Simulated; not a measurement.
**Lattice constant a of rock-salt oxides and chalcogenides of divalent metals: measurement against r2SCAN**

Computed values from the program (plane waves, PAW); cells keep the symmetry of their structure type. The program is a plane-wave DFT code; potentials: the later of its two PAW sets. Static lattice, each level relaxed to under 0.1 GPa.

Here x stands for r2SCAN a and y for measured a.

| solid | r2SCAN a (Å) | measured a (Å) | basis of the measured value |
|---|---|---|---|
| SrO | 5.160 | 5.160 | 300 K, as measured |
| MgSe | 5.472 | 5.460 | room temperature, as measured |
| CaSe | 5.935 | 5.916 | room temperature, as measured |
| SnTe | 6.374 | 6.316 | room temperature, as measured |
| BaS | 6.425 | ? | room temperature, as measured |
| SrTe | 6.706 | 6.659 | room temperature presumed (not given), as measured |
| BaTe | 7.063 | 7.007 | room temperature, as measured |

Fit y of the 6 rows that show it with a straight line. With u = x - 6.1, the rows have u = -0.9400, -0.6280, -0.1650, 0.2740, 0.6060, 0.9630. Means: u 0.018333, y 6.0863. About the means, the sum of products is 2.5888 and the sum of squares of u is 2.6729; the slope is their ratio. Least squares gives y = 6.0686 + 0.96853·u. Residuals (row less fit): 0.0018, -0.0004, 0.0072, -0.0180, 0.0035, 0.0057; standard error 0.0103 (degrees of freedom: 4). The slope is 0.969 with a standard error of 0.0063. Before the fit, r2SCAN less measured has mean 0.0320, mean absolute 0.0320 and median absolute 0.0330 Å over these 6 rows.

Question: Estimate the missing y (x = 6.425); what was measured?

Answer: u = 0.3250, so y = 6.0686 + 0.96853 × 0.3250 = 6.3834 Å. The measured value is 6.389 Å, 0.0056 Å above the prediction (0.3 % of the range of y in the table). The row lies between fitted rows. From the scatter of the fitted rows alone, a prediction at this place has a standard error of 0.0113 Å, so the miss is 0.5 times that.

Plain r2SCAN misses this row by 0.036 Å. These measured values aren't marked as zero-point corrected, so thermal and zero-point effects can be part of a miss beside the level's own error; see the basis column. SnTe stands in this structure, which distorts at low temperature. The rows are a random draw of 7 from the 7 solids that have both values on this basis (room or unstated temperature), of 16 computed in this series. Not drawn: V to Ni and open 4f shells, rows kept for tests, unfit runs, cells that left their space group, values derived or compiled from fits, values whose temperature is given only as extrapolated, encyclopaedia, home-page and unnamed sources, sources from 2025 on, soft halide and hydride lattices, cells with moments, not at rest, warned of a lower state, or off the usual phase with no note on it here. Measured values as quoted by these papers, many of them computational: SrO Juan A. Santana et al., The Journal of Chemical Physics (2016), arXiv:1608.06321; MgSe M J Lucero et al., Journal of Physics Condensed Matter (2012), arXiv:1111.4515; CaSe M J Lucero et al., Journal of Physics Condensed Matter (2012), arXiv:1111.4515; SnTe Ayanesh Maiti et al., Applied Physics Letters (2022), arXiv:2109.01420; BaS M J Lucero et al., Journal of Physics Condensed Matter (2012), arXiv:1111.4515; SrTe S. C. Rakesh Roshan et al., ACS Applied Energy Materials (2021), arXiv:2110.13857; BaTe M J Lucero et al., Journal of Physics Condensed Matter (2012), arXiv:1111.4515.
